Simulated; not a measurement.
# The beryllium atom (singlet): density functionals in def2-QZVPP, part 2 of 2

Gaussian basis; def2-QZVPP, all electrons in the functionals, frozen cores in the correlation of double hybrids and RPA. Earlier steps stand in the parts before.

**11. r2SCAN0 (unrestricted)**

in.yaml reads:

```yaml
crystal:
  periodic: [false, false, false]
  atoms:
    - {symbol: Be, position_ang: [0.000000, 0.000000, 0.000000]}
basis:
  gaussian: {orbitals: "def2-QZVPP.json"}
magnetization: {spin_polarized: true, initial_magnetization: 0}
hamiltonian: {xc: {name: r2SCAN0}}
```

The run is started by

```sh
dft run in.yaml --threads 1 --pin off --events-out ev --progress --plain --max-ram 2611MiB
```

Standard output, cut to the lines that bear on the results:

```text
Functional definition: r2SCAN0
  name "r2SCAN0"
  cite "Bursch, Neugebauer, Ehlert & Grimme, J. Chem. Phys. 156, 134105 (2022) doi:10.1063/5.0086040"
  cite "Furness, Kaplan, Ning, Perdew & Sun, J. Phys. Chem. Lett. 11, 8208 (2020) doi:10.1021/acs.jpclett.0c02405"
  cite "Furness, Kaplan, Ning, Perdew & Sun, J. Phys. Chem. Lett. 11, 9248 (2020) doi:10.1021/acs.jpclett.0c03077"
  parent r2scan
[...]
164 factors; their error is unknown
[...]
mean field -398.66129788 eV, -14.6505324749 hartree, gradient 1.6e-5 eV, S^2 0.000000; 2 other end points of the search recorded, 0 dependent functions left out
reference -398.66131262 eV, -14.6505330164 hartree; 2, 2 occupied and 34, 34 virtual orbitals, 164 factors
Total energy: -398.66131262 eV, -14.6505330164 hartree
```

Wall time 0.85 s (1 thread of Intel Xeon, shared host).

From the report: ⟨S²⟩ of the determinant 0.000 (pure singlet: 0.00).

**12. BHLYP (unrestricted)**

in.yaml, as its differences from that of step 11:

```diff
@@ -7,2 +7,2 @@
 magnetization: {spin_polarized: true, initial_magnetization: 0}
-hamiltonian: {xc: {name: r2SCAN0}}
+hamiltonian: {xc: {name: BHLYP}}
```

Launched as before.

Standard output:

```text
Functional definition: BHLYP
  name "BHLYP"
  cite "Becke, J. Chem. Phys. 98, 1372 (1993) doi:10.1063/1.464304"
  cite "Becke, Phys. Rev. A 38, 3098 (1988) doi:10.1103/PhysRevA.38.3098"
  cite "Lee, Yang & Parr, Phys. Rev. B 37, 785 (1988) doi:10.1103/PhysRevB.37.785"
  parameter a = 0.5
  exchange = (1 - a)*b88_x + a*exact_x
  correlation = lyp_c
164 factors; their error is unknown
mean field evaluation 1: about -399.0284 eV, gradient 2.1e-1 eV
mean field evaluation 2: about -399.0284 eV, gradient 1.1e-2 eV
mean field evaluation 4: about -399.0279 eV, gradient 9.4e-4 eV
mean field evaluation 8: about -399.0279 eV, gradient 5.9e-5 eV
mean field -399.02788229 eV, -14.6640042034 hartree, gradient 5.4e-5 eV, S^2 0.000000; 1 other end points of the search recorded, 0 dependent functions left out
reference -399.02798639 eV, -14.6640080290 hartree; 2, 2 occupied and 34, 34 virtual orbitals, 164 factors
Total energy: -399.02798639 eV, -14.6640080290 hartree
```

Wall time 0.41 s (1 thread of Intel Xeon, shared host).

From the report: ⟨S²⟩ of the determinant 0.000 (pure singlet: 0.00).

**13. CAM-B3LYP (unrestricted)**

in.yaml, as its differences from that of step 12:

```diff
@@ -7,2 +7,2 @@
 magnetization: {spin_polarized: true, initial_magnetization: 0}
-hamiltonian: {xc: {name: BHLYP}}
+hamiltonian: {xc: {name: CAM-B3LYP}}
```

Same command.

Standard output, cut to the lines that bear on the results:

```text
Functional definition: CAM-B3LYP
  name "CAM-B3LYP"
  cite "Yanai, Tew & Handy, Chem. Phys. Lett. 393, 51 (2004) doi:10.1016/j.cplett.2004.06.011"
  cite "Iikura, Tsuneda, Yanai & Hirao, J. Chem. Phys. 115, 3540 (2001) doi:10.1063/1.1383587"
  cite "Becke, Phys. Rev. A 38, 3098 (1988) doi:10.1103/PhysRevA.38.3098"
  cite "Lee, Yang & Parr, Phys. Rev. B 37, 785 (1988) doi:10.1103/PhysRevB.37.785"
  cite "Vosko, Wilk & Nusair, Can. J. Phys. 58, 1200 (1980) doi:10.1139/p80-159"
[...]
  # Exact exchange under (alpha + beta erf(omega r))/r, Becke's under what is left of 1/r.
[...]
164 factors; their error is unknown
72 factors; integrals over basis functions are off by at most 1.6e-4 eV
[...]
mean field -398.65631214 eV, -14.6503492522 hartree, gradient 1.0e-5 eV, S^2 0.000000; 1 other end points of the search recorded, 0 dependent functions left out
reference -398.65638758 eV, -14.6503520247 hartree; 2, 2 occupied and 34, 34 virtual orbitals, 164 factors
Total energy: -398.65638758 eV, -14.6503520247 hartree
```

Wall time 0.44 s (1 thread of Intel Xeon, shared host).

From the report: ⟨S²⟩ of the determinant 0.000 (pure singlet: 0.00).

**14. wB97X-V (unrestricted)**

in.yaml, as its differences from that of step 13:

```diff
@@ -7,2 +7,2 @@
 magnetization: {spin_polarized: true, initial_magnetization: 0}
-hamiltonian: {xc: {name: CAM-B3LYP}}
+hamiltonian: {xc: {name: wB97X-V}}
```

Launched as before.

Standard output, cut to the lines that bear on the results:

```text
Functional definition: wB97X-V
  name "wB97X-V"
  cite "Mardirossian & Head-Gordon, Phys. Chem. Chem. Phys. 16, 9904 (2014) doi:10.1039/C3CP54374A"
  cite "Becke, J. Chem. Phys. 107, 8554 (1997) doi:10.1063/1.475007"
  cite "Vydrov & Van Voorhis, J. Chem. Phys. 133, 244103 (2010) doi:10.1063/1.3521275"
[...]
      + integral(e_c_pw_opposite_spin*poly(b97_u_opposite, cos0, cos1)) + vv10(b, c)
164 factors; their error is unknown
72 factors; integrals over basis functions are off by at most 1.1e-4 eV
[...]
mean field -398.99918258 eV, -14.6629495084 hartree, gradient 1.1e-5 eV, S^2 0.000000; 1 other end points of the search recorded, 0 dependent functions left out
reference -398.99918121 eV, -14.6629494580 hartree; 2, 2 occupied and 34, 34 virtual orbitals, 164 factors
Total energy: -398.99918121 eV, -14.6629494580 hartree
```

It took 0.88 s on 1 thread of Intel Xeon, shared host.

From the report: ⟨S²⟩ of the determinant 0.000 (pure singlet: 0.00).

**15. wB97M-V (unrestricted)**

in.yaml, as its differences from that of step 14:

```diff
@@ -7,2 +7,3 @@
 magnetization: {spin_polarized: true, initial_magnetization: 0}
-hamiltonian: {xc: {name: wB97X-V}}
+hamiltonian: {xc: {name: wB97M-V}}
+output: {orbitals: {seedname: orbitals}}
```

The command is unchanged.

Standard output, cut to the lines that bear on the results:

```text
Functional definition: wB97M-V
  name "wB97M-V"
  cite "Mardirossian & Head-Gordon, J. Chem. Phys. 144, 214110 (2016) doi:10.1063/1.4952647"
  cite "Becke, J. Chem. Phys. 107, 8554 (1997) doi:10.1063/1.475007"
  cite "Vydrov & Van Voorhis, J. Chem. Phys. 133, 244103 (2010) doi:10.1063/1.3521275"
  # Of w^i u^j: cxij and so on, Table III.
[...]
  gx(w, u) = 1 - cx + cx01*u + cx10*w
  gss(w, u) = css00 + css04*u^4 + css10*w + css20*w^2 + css43*w^4*u^3
  gos(w, u) = cos00 + cos10*w + (cos20 + cos21*u)*w^2 + (cos60 + cos61*u)*w^6
[...]
      + integral(e_c_pw_mod_opposite_spin*gos(b97_w_opposite, b97_u_opposite)) + vv10(b, c)
164 factors; their error is unknown
72 factors; integrals over basis functions are off by at most 1.1e-4 eV
[...]
mean field -398.98232943 eV, -14.6623301665 hartree, gradient 4.8e-5 eV, S^2 0.000000; 0 other end points of the search recorded, 0 dependent functions left out
reference -398.98236149 eV, -14.6623313447 hartree; 2, 2 occupied and 34, 34 virtual orbitals, 164 factors
Total energy: -398.98236149 eV, -14.6623313447 hartree
```

Wall time 0.76 s (1 thread of Intel Xeon, shared host).

From the report: ⟨S²⟩ of the determinant 0.000 (pure singlet: 0.00).

**16. HSE06 (unrestricted)**

in.yaml, as its differences from that of step 15:

```diff
@@ -7,3 +7,2 @@
 magnetization: {spin_polarized: true, initial_magnetization: 0}
-hamiltonian: {xc: {name: wB97M-V}}
-output: {orbitals: {seedname: orbitals}}
+hamiltonian: {xc: {name: HSE06}}
```

Same command.

Standard output, cut to the lines that bear on the results:

```text
Functional definition: HSE06
  name "HSE06"
  cite "Heyd, Scuseria & Ernzerhof, J. Chem. Phys. 118, 8207 (2003) doi:10.1063/1.1564060"
  cite "Krukau, Vydrov, Izmaylov & Scuseria, J. Chem. Phys. 125, 224106 (2006) doi:10.1063/1.2404663"
  cite "Heyd & Scuseria, J. Chem. Phys. 120, 7274 (2004) doi:10.1063/1.1668634"
  cite "Ernzerhof & Perdew, J. Chem. Phys. 109, 3313 (1998) doi:10.1063/1.476928"
  cite "Perdew, Burke & Ernzerhof, Phys. Rev. Lett. 77, 3865 (1996) doi:10.1103/PhysRevLett.77.3865"
  parent pbe
[...]
  # The whole range is PBE's own exchange, as in plane waves. The composition of these papers is wPBEh.
[...]
164 factors; their error is unknown
21 factors; integrals over basis functions are off by at most 2.7e-5 eV
[...]
mean field -398.23649236 eV, -14.6349211600 hartree, gradient 3.8e-6 eV, S^2 0.000000; 1 other end points of the search recorded, 0 dependent functions left out
reference -398.23651976 eV, -14.6349221668 hartree; 2, 2 occupied and 34, 34 virtual orbitals, 164 factors
Total energy: -398.23651976 eV, -14.6349221668 hartree
```

It took 0.43 s on 1 thread of Intel Xeon, shared host.

From the report: ⟨S²⟩ of the determinant 0.000 (pure singlet: 0.00).

**17. B2PLYP (unrestricted)**

in.yaml, as its differences from that of step 16:

```diff
@@ -7,2 +7,3 @@
 magnetization: {spin_polarized: true, initial_magnetization: 0}
-hamiltonian: {xc: {name: HSE06}}
+hamiltonian: {xc: {name: B2PLYP}}
+correlation: {electrons: outside_noble_gas}
```

Launched as before.

Standard output, cut to the lines that bear on the results:

```text
Functional definition: B2PLYP
  name "B2PLYP"
  cite "Grimme, J. Chem. Phys. 124, 034108 (2006) doi:10.1063/1.2148954"
  cite "Becke, Phys. Rev. A 38, 3098 (1988) doi:10.1103/PhysRevA.38.3098"
  cite "Lee, Yang & Parr, Phys. Rev. B 37, 785 (1988) doi:10.1103/PhysRevB.37.785"
[...]
203 factors; integrals over basis functions are off by at most 2.4e-4 eV
[...]
mean field -398.33427402 eV, -14.6385145697 hartree, gradient 3.2e-6 eV, S^2 0.000000; 2 other end points of the search recorded, 0 dependent functions left out
1 core orbitals not correlated: weight in the atoms' cores, before any rotation towards them, 1.000 or more for the frozen orbitals, at most 0.000 for the correlated occupied ones
reference -398.33437186 eV, -14.6385181651 hartree; 1, 1 occupied and 34, 34 virtual orbitals, 203 factors
second order -1.05684316 eV of doubles, -0.00000000 eV of singles
Total energy: -398.61971951 eV, -14.6490044979 hartree
```

It took 0.4 s on 1 thread of Intel Xeon, shared host.

From the report: ⟨S²⟩ of the determinant 0.000 (pure singlet: 0.00).

**18. PBE-QIDH (unrestricted)**

in.yaml, as its differences from that of step 17:

```diff
@@ -7,3 +7,3 @@
 magnetization: {spin_polarized: true, initial_magnetization: 0}
-hamiltonian: {xc: {name: B2PLYP}}
+hamiltonian: {xc: {name: PBE-QIDH}}
 correlation: {electrons: outside_noble_gas}
```

The command is unchanged.

Standard output, cut to the lines that bear on the results:

```text
Functional definition: PBE-QIDH
  name "PBE-QIDH"
  cite "Brémond, Sancho-García, Pérez-Jiménez & Adamo, J. Chem. Phys. 141, 031101 (2014) doi:10.1063/1.4890314"
  cite "Perdew, Burke & Ernzerhof, Phys. Rev. Lett. 77, 3865 (1996) doi:10.1103/PhysRevLett.77.3865"
[...]
203 factors; integrals over basis functions are off by at most 2.4e-4 eV
[...]
mean field -397.85154607 eV, -14.6207746447 hartree, gradient 3.1e-6 eV, S^2 0.000000; 4 other end points of the search recorded, 0 dependent functions left out
1 core orbitals not correlated: weight in the atoms' cores, before any rotation towards them, 1.000 or more for the frozen orbitals, at most 0.000 for the correlated occupied ones
reference -397.85155450 eV, -14.6207749545 hartree; 1, 1 occupied and 34, 34 virtual orbitals, 203 factors
second order -0.93143024 eV of doubles, -0.00000000 eV of singles
Total energy: -398.16203125 eV, -14.6321847646 hartree
```

It took 0.62 s on 1 thread of Intel Xeon, shared host.

From the report: ⟨S²⟩ of the determinant 0.000 (pure singlet: 0.00).

**19. Side by side**

| functional | energy (eV) | ⟨S²⟩ | time |
| --- | --- | --- | --- |
| SPW92 | -393.1075 | 0.000 | 0.25 s |
| PBE | -398.0984 | 0.000 | 0.28 s |
| BLYP | -398.9585 | 0.000 | 0.4 s |
| revPBE | -399.0339 | 0.000 | 0.36 s |
| r2SCAN | -398.6164 | 0.000 | 0.89 s |
| B97M-V | -399.7079 | 0.000 | 0.71 s |
| PBE0 | -398.2812 | 0.000 | 0.34 s |
| B3LYP | -399.2806 | 0.000 | 0.34 s |
| r2SCANh | -398.6340 | 0.000 | 0.95 s |
| r2SCAN0 | -398.6613 | 0.000 | 0.85 s |
| BHLYP | -399.0280 | 0.000 | 0.41 s |
| CAM-B3LYP | -398.6564 | 0.000 | 0.44 s |
| wB97X-V | -398.9992 | 0.000 | 0.88 s |
| wB97M-V | -398.9824 | 0.000 | 0.76 s |
| HSE06 | -398.2365 | 0.000 | 0.43 s |
| B2PLYP | -398.6197 | 0.000 | 0.4 s |
| PBE-QIDH | -398.1620 | 0.000 | 0.62 s |

Orbital levels of the runs that wrote orbitals: PBE HOMO -5.61, LUMO -2.01 eV; PBE0 HOMO -6.49, LUMO -1.20 eV; wB97M-V HOMO -8.32, LUMO 0.49 eV.

**20. What came out**

This closing draws on all 2 parts.

| quantity | value |
| --- | --- |
| spread of total energies | 6.6 eV |
| quickest, slowest | SPW92 0.25 s, r2SCANh 0.95 s |

**Reading.** Total energies of different functionals can't be ranked; only differences within one functional count. These atomic energies are the zero for atomisation energies at the same level.
